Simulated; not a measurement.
**C4H6: one molecule under many settings**

How do the results and run time of C4H6 respond when the settings are drawn wide?

Method: the settings change from run to run; program: unnamed code, Gaussian basis.

## (1) The molecule

The geometry comes from an earlier relaxation with PBE0-D4 in a triple-zeta def2 set; it is a stationary point, not always the lowest conformer.

10 atoms, charge 0, spin multiplicity 1.

Atoms are counted from 1 here; the program's logs count them from 0.

Bond lengths: C1–C2 1.489 Å, C1–C4 1.489 Å, C1–H5 1.086 Å, C1–H6 1.091 Å, C2–C3 1.489 Å, C2–C4 1.477 Å, C2–H7 1.078 Å, C3–C4 1.489 Å, C3–H8 1.091 Å, C3–H9 1.086 Å, C4–H10 1.078 Å. Angles: C2–C1–C4 59.5°, C2–C1–H5 117.0°, C2–C1–H6 119.1°, C4–C1–H5 117.0°, C4–C1–H6 119.1°, H5–C1–H6 114.5°, C1–C2–C3 98.3°, C1–C2–C4 60.3°, C1–C2–H7 130.1°, C3–C2–C4 60.3°, C3–C2–H7 130.1°, C4–C2–H7 129.7°, C2–C3–C4 59.5°, C2–C3–H8 119.1°, C2–C3–H9 117.0°, C4–C3–H8 119.1°, C4–C3–H9 117.0°, H8–C3–H9 114.5° and more.

## (2) LC-wPBE/def2-mTZVPP

Options: unrestricted orbitals.

in.yaml

```yaml
crystal:
  periodic: [false, false, false]
  atoms:
    - {symbol: C, position_ang: [-0.500377, 0.926244, -0.506260]}
    - {symbol: C, position_ang: [-0.480010, -0.553588, -0.339848]}
    - {symbol: C, position_ang: [0.234308, -0.614340, 0.965551]}
    - {symbol: C, position_ang: [0.762261, 0.222709, -0.147383]}
    - {symbol: H, position_ang: [-0.581040, 1.306730, -1.520289]}
    - {symbol: H, position_ang: [-0.999091, 1.537522, 0.247146]}
    - {symbol: H, position_ang: [-0.700908, -1.335337, -1.047861]}
    - {symbol: H, position_ang: [-0.206766, -0.123928, 1.834428]}
    - {symbol: H, position_ang: [0.772096, -1.530703, 1.190479]}
    - {symbol: H, position_ang: [1.699516, 0.164691, -0.675963]}
basis:
  gaussian: {orbitals: def2-mTZVPP}
magnetization: {spin_polarized: true, initial_magnetization: 0}
hamiltonian: {xc: {name: LC-wPBE}}
```

Launch:

```
> dft run in.yaml --threads 4 --pin off --events-out ev --progress --plain --max-ram 10444MiB
```

Output:

```text
Functional definition: LC-wPBE
  name "LC-wPBE"
  cite "Vydrov & Scuseria, J. Chem. Phys. 125, 234109 (2006) doi:10.1063/1.2409292"
  cite "Heyd & Scuseria, J. Chem. Phys. 120, 7274 (2004) doi:10.1063/1.1668634"
  cite "Ernzerhof & Perdew, J. Chem. Phys. 109, 3313 (1998) doi:10.1063/1.476928"
  cite "Perdew, Burke & Ernzerhof, Phys. Rev. Lett. 77, 3865 (1996) doi:10.1103/PhysRevLett.77.3865"
  parent pbe
  parameter omega = 0.4/bohr
  exchange = pbe_x_sr(omega) + exact_x_lr(omega)
  correlation = pbe_c
1084 factors; their error is unknown
322 factors; integrals over basis functions are off by at most 2.1e-5 eV
mean field evaluation 1: about -4238.6787 eV, gradient 2.8e1 eV
mean field evaluation 2: about -4240.4815 eV, gradient 2.0e1 eV
mean field evaluation 4: about -4242.2858 eV, gradient 4.4e-1 eV
mean field evaluation 8: about -4242.2652 eV, gradient 2.6e-1 eV
mean field evaluation 16: about -4242.2655 eV, gradient 3.4e-5 eV
mean field -4242.26545853 eV, -155.9003800901 hartree, gradient 3.4e-5 eV, S^2 0.000000; 0 other end points of the search recorded, 0 dependent functions left out
reference -4242.26545853 eV, -155.9003800903 hartree; 15, 15 occupied and 91, 91 virtual orbitals, 1084 factors
Total energy: -4242.26545853 eV, -155.9003800903 hartree
```

Run time: 1.3 s. Hardware: 4 threads of Arm Neoverse V1, shared host; peak memory 0.37 GiB.

⟨S²⟩ 0.000.

## (3) r2SCANh/def2-mTZVP

Options: charge -1, multiplicity 2, restricted open-shell orbitals, relativity set to none.

Changes to in.yaml since step 2:

```diff
@@ -14,4 +14,5 @@
 basis:
-  gaussian: {orbitals: def2-mTZVPP}
-magnetization: {spin_polarized: true, initial_magnetization: 0}
-hamiltonian: {xc: {name: LC-wPBE}}
+  gaussian: {orbitals: def2-mTZVP}
+total_charge: -1
+magnetization: {spin_polarized: false, initial_magnetization: 1}
+hamiltonian: {xc: {name: r2SCANh}, pseudopotentials: {relativity: none}}
```

The command is unchanged.

Output:

```text
Functional definition: r2SCANh
  name "r2SCANh"
  cite "Bursch, Neugebauer, Ehlert & Grimme, J. Chem. Phys. 156, 134105 (2022) doi:10.1063/5.0086040"
  cite "Furness, Kaplan, Ning, Perdew & Sun, J. Phys. Chem. Lett. 11, 8208 (2020) doi:10.1021/acs.jpclett.0c02405"
  cite "Furness, Kaplan, Ning, Perdew & Sun, J. Phys. Chem. Lett. 11, 9248 (2020) doi:10.1021/acs.jpclett.0c03077"
  parent r2scan
  parameter a = 0.1
  parameter k0 = 0.174
  parameter k1 = 0.065
  parameter a1 = 4.9479
  exchange = (1 - a)*r2scan_x(k0 = k0, k1 = k1, a1 = a1) + a*exact_x
  correlation = r2scan_c
1000 factors; their error is unknown
mean field evaluation 1: about -4231.7398 eV, gradient 4.6e1 eV
mean field evaluation 2: about -4222.5579 eV, gradient 7.8e1 eV
mean field evaluation 4: about -4238.4508 eV, gradient 6.5e0 eV
mean field evaluation 8: about -4238.6407 eV, gradient 1.8e-1 eV
mean field evaluation 16: about -4238.5944 eV, gradient 8.3e-4 eV
mean field evaluation 32: about -4237.9516 eV, gradient 3.2e0 eV
mean field evaluation 64: about -4237.9450 eV, gradient 2.2e-5 eV
mean field evaluation 96: about -4237.7843 eV, gradient 4.5e0 eV
mean field evaluation 128: about -4237.9631 eV, gradient 2.2e0 eV
mean field -4238.59439001 eV, -155.7654708105 hartree, gradient 4.5e-5 eV, S^2 0.750000; 16 other end points of the search recorded, 0 dependent functions left out
reference -4238.59440316 eV, -155.7654712938 hartree; 16, 15 occupied and 78, 79 virtual orbitals, 1000 factors
Total energy: -4238.59440316 eV, -155.7654712938 hartree
```

Run time: 22 s. Hardware: 4 threads of Arm Neoverse V1, shared host; peak memory 0.37 GiB.

## (4) PBEsol/6-31++G**

Options: charge +1, multiplicity 2, coordinates scaled by 0.96, D3(BJ) dispersion.

in.yaml

```yaml
crystal:
  periodic: [false, false, false]
  atoms:
    - {symbol: C, position_ang: [-0.480362, 0.889194, -0.486010]}
    - {symbol: C, position_ang: [-0.460810, -0.531444, -0.326255]}
    - {symbol: C, position_ang: [0.224936, -0.589767, 0.926929]}
    - {symbol: C, position_ang: [0.731771, 0.213801, -0.141488]}
    - {symbol: H, position_ang: [-0.557798, 1.254461, -1.459477]}
    - {symbol: H, position_ang: [-0.959128, 1.476021, 0.237260]}
    - {symbol: H, position_ang: [-0.672872, -1.281924, -1.005946]}
    - {symbol: H, position_ang: [-0.198496, -0.118971, 1.761051]}
    - {symbol: H, position_ang: [0.741213, -1.469475, 1.142860]}
    - {symbol: H, position_ang: [1.631535, 0.158103, -0.648924]}
basis:
  gaussian: {orbitals: "6-31++G**"}
total_charge: 1
magnetization: {spin_polarized: true, initial_magnetization: 1}
hamiltonian: {xc: {name: PBEsol}, dispersion: d3bj}
```

Same command.

Output:

```text
Functional definition: PBEsol
  name "PBEsol"
  cite "Perdew et al., Phys. Rev. Lett. 100, 136406 (2008) doi:10.1103/PhysRevLett.100.136406"
  cite "Perdew, Burke & Ernzerhof, Phys. Rev. Lett. 77, 3865 (1996) doi:10.1103/PhysRevLett.77.3865"
  parent pbesol
  exchange = pbesol_x
  correlation = pbesol_c
1140 factors; their error is unknown
mean field evaluation 1: about -4188.9414 eV, gradient 6.5e1 eV
mean field evaluation 2: about -4164.7338 eV, gradient 9.6e1 eV
mean field evaluation 4: about -4209.4520 eV, gradient 8.2e0 eV
mean field evaluation 8: about -4209.7418 eV, gradient 2.6e-2 eV
mean field evaluation 16: about -4209.6589 eV, gradient 8.7e-5 eV
mean field -4209.65888246 eV, -154.7021105211 hartree, gradient 6.5e-6 eV, S^2 0.753135; 0 other end points of the search recorded, 0 dependent functions left out
reference -4209.65895025 eV, -154.7021130123 hartree; 15, 14 occupied and 97, 98 virtual orbitals, 1140 factors
Total energy: -4209.71447618 eV, -154.7041535525 hartree
```

It took 1.4 s on 4 threads of Arm Neoverse V1, shared host; peak memory 0.37 GiB.

⟨S²⟩ 0.753.

## (5) B2GP-PLYP/def2-mTZVPP

This run has charge -1, multiplicity 2, high accuracy.

in.yaml

```yaml
crystal:
  periodic: [false, false, false]
  atoms:
    - {symbol: C, position_ang: [-0.500377, 0.926244, -0.506260]}
    - {symbol: C, position_ang: [-0.480010, -0.553588, -0.339848]}
    - {symbol: C, position_ang: [0.234308, -0.614340, 0.965551]}
    - {symbol: C, position_ang: [0.762261, 0.222709, -0.147383]}
    - {symbol: H, position_ang: [-0.581040, 1.306730, -1.520289]}
    - {symbol: H, position_ang: [-0.999091, 1.537522, 0.247146]}
    - {symbol: H, position_ang: [-0.700908, -1.335337, -1.047861]}
    - {symbol: H, position_ang: [-0.206766, -0.123928, 1.834428]}
    - {symbol: H, position_ang: [0.772096, -1.530703, 1.190479]}
    - {symbol: H, position_ang: [1.699516, 0.164691, -0.675963]}
basis:
  gaussian: {orbitals: def2-mTZVPP}
total_charge: -1
magnetization: {spin_polarized: true, initial_magnetization: 1}
hamiltonian: {xc: {name: B2GP-PLYP}}
accuracy: high
```

Launched as before.

Output:

```text
Functional definition: B2GP-PLYP
  name "B2GP-PLYP"
  cite "Karton, Tarnopolsky, Lamère, Schatz & Martin, J. Phys. Chem. A 112, 12868 (2008) doi:10.1021/jp801805p"
  cite "Becke, Phys. Rev. A 38, 3098 (1988) doi:10.1103/PhysRevA.38.3098"
  cite "Lee, Yang & Parr, Phys. Rev. B 37, 785 (1988) doi:10.1103/PhysRevB.37.785"
  parameter a = 0.65
  parameter c = 0.36
  exchange = (1 - a)*b88_x + a*exact_x
  correlation = (1 - c)*lyp_c + c*(mp2_os + mp2_ss)
2411 factors; integrals over basis functions are off by at most 3.7e-9 eV
mean field evaluation 1: about -4225.3100 eV, gradient 2.0e1 eV
mean field evaluation 2: about -4225.3110 eV, gradient 2.0e1 eV
mean field evaluation 4: about -4227.3960 eV, gradient 2.4e0 eV
mean field evaluation 8: about -4227.4311 eV, gradient 6.8e-2 eV
mean field evaluation 16: about -4227.4317 eV, gradient 8.5e-3 eV
mean field evaluation 32: about -4227.4317 eV, gradient 1.4e-6 eV
mean field evaluation 64: about -4227.4763 eV, gradient 1.7e-8 eV
mean field evaluation 96: about -4227.4323 eV, gradient 1.6e-1 eV
mean field evaluation 128: about -4227.4289 eV, gradient 1.8e-1 eV
mean field -4227.47632415 eV, -155.3568894263 hartree, gradient 4.8e-8 eV, S^2 0.751144; 8 other end points of the search recorded, 0 dependent functions left out
4 core orbitals not correlated: weight in the atoms' cores, before any rotation towards them, 1.000 or more for the frozen orbitals, at most 0.000 for the correlated occupied ones
reference -4227.47634370 eV, -155.3568901447 hartree; 12, 11 occupied and 90, 91 virtual orbitals, 2411 factors
second order -19.02413430 eV of doubles, -0.00000000 eV of singles
Total energy: -4234.32503205 eV, -155.6085747993 hartree
```

It took 29 s on 4 threads of Arm Neoverse V1, shared host; peak memory 0.51 GiB.

⟨S²⟩ 0.751.

## (6) B2PLYP/cc-pVDZ

This run has unrestricted orbitals, a point charge of 0.50 e beside it, high accuracy.

Changes to in.yaml since step 5:

```diff
@@ -14,6 +14,6 @@
 basis:
-  gaussian: {orbitals: def2-mTZVPP}
-total_charge: -1
-magnetization: {spin_polarized: true, initial_magnetization: 1}
-hamiltonian: {xc: {name: B2GP-PLYP}}
+  gaussian: {orbitals: cc-pVDZ, point_charges: [{charge: 0.50, position_ang: [5.483, -0.690, 0.442]}]}
+magnetization: {spin_polarized: true, initial_magnetization: 0}
+hamiltonian: {xc: {name: B2PLYP}}
 accuracy: high
+output: {forces: true}
```

Same command.

Output:

```text
Functional definition: B2PLYP
  name "B2PLYP"
  cite "Grimme, J. Chem. Phys. 124, 034108 (2006) doi:10.1063/1.2148954"
  cite "Becke, Phys. Rev. A 38, 3098 (1988) doi:10.1103/PhysRevA.38.3098"
  cite "Lee, Yang & Parr, Phys. Rev. B 37, 785 (1988) doi:10.1103/PhysRevB.37.785"
  parameter a = 0.53
  parameter c = 0.27
  exchange = (1 - a)*b88_x + a*exact_x
  correlation = (1 - c)*lyp_c + c*(mp2_os + mp2_ss)
2082 factors; integrals over basis functions are off by at most 3.2e-9 eV
mean field evaluation 1: about -4230.0319 eV, gradient 2.7e1 eV
mean field evaluation 2: about -4230.1796 eV, gradient 2.6e1 eV
mean field evaluation 4: about -4233.7538 eV, gradient 1.4e0 eV
mean field evaluation 8: about -4233.7656 eV, gradient 1.7e-2 eV
mean field evaluation 16: about -4233.7656 eV, gradient 1.1e-6 eV
mean field -4233.76562025 eV, -155.5880167947 hartree, gradient 6.3e-8 eV, S^2 0.000000; 0 other end points of the search recorded, 0 dependent functions left out
4 core orbitals not correlated: weight in the atoms' cores, before any rotation towards them, 1.000 or more for the frozen orbitals, at most 0.000 for the correlated occupied ones
reference -4233.76564551 eV, -155.5880177230 hartree; 11, 11 occupied and 71, 71 virtual orbitals, 2082 factors
second order -18.23269098 eV of doubles, -0.00000000 eV of singles
the calculation of the forces begins
Total energy: -4238.68847207 eV, -155.7689282624 hartree
Atom 0 at    -0.500377     0.926244    -0.506260 Å, force    -0.203409     0.335502    -0.093103 eV/Å
Atom 1 at    -0.480010    -0.553588    -0.339848 Å, force    -0.524930    -0.399007    -0.141346 eV/Å
Atom 2 at     0.234308    -0.614340     0.965551 Å, force     0.007006    -0.133218     0.371760 eV/Å
Atom 3 at     0.762261     0.222709    -0.147383 Å, force     0.649540     0.385045     0.073735 eV/Å
Atom 4 at    -0.581040     1.306730    -1.520289 Å, force    -0.030537     0.091933    -0.281868 eV/Å
Atom 5 at    -0.999091     1.537522     0.247146 Å, force    -0.119766     0.161073     0.186271 eV/Å
Atom 6 at    -0.700908    -1.335337    -1.047861 Å, force    -0.074384    -0.239553    -0.208806 eV/Å
Atom 7 at    -0.206766    -0.123928     1.834428 Å, force    -0.103922     0.113162     0.237901 eV/Å
Atom 8 at     0.772096    -1.530703     1.190479 Å, force     0.127148    -0.298265     0.066581 eV/Å
Atom 9 at     1.699516     0.164691    -0.675963 Å, force     0.278339    -0.024057    -0.219671 eV/Å
Dipole moment:    -0.026940    -0.063753    -0.120531 e Å
```

Run time: 11 s. Hardware: 4 threads of Arm Neoverse V1, shared host; peak memory 0.52 GiB.

Largest force 0.759 eV/Å, dipole 0.67 D, ⟨S²⟩ 0.000.

(Part 1 of 2 ends here.)
